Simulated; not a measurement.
**Question.** Al (fcc (Cu type), Fm-3m) is relaxed with plane-wave PAW r²SCAN+D4. What lattice parameters of the conventional cell result?

**Answer.** a = 3.975 Å.

Measured, for comparison: a (Å) 4.018 [static lattice; 0 K; as given in Daniel Mejia-Rodriguez, S. B. Trickey, Physical review. B. (2018), arXiv:1807.09216] against 3.975. The calculation is for a static lattice.

The cell was relaxed with r²SCAN+D4 under the symmetry of its start. The pairwise dispersion correction was not fitted to metals.

Potentials: the earlier of the program's two PAW sets. The files were generated under PBE; for other functionals the program regenerates the frozen cores, and for LDA and PBEsol the local potential too.
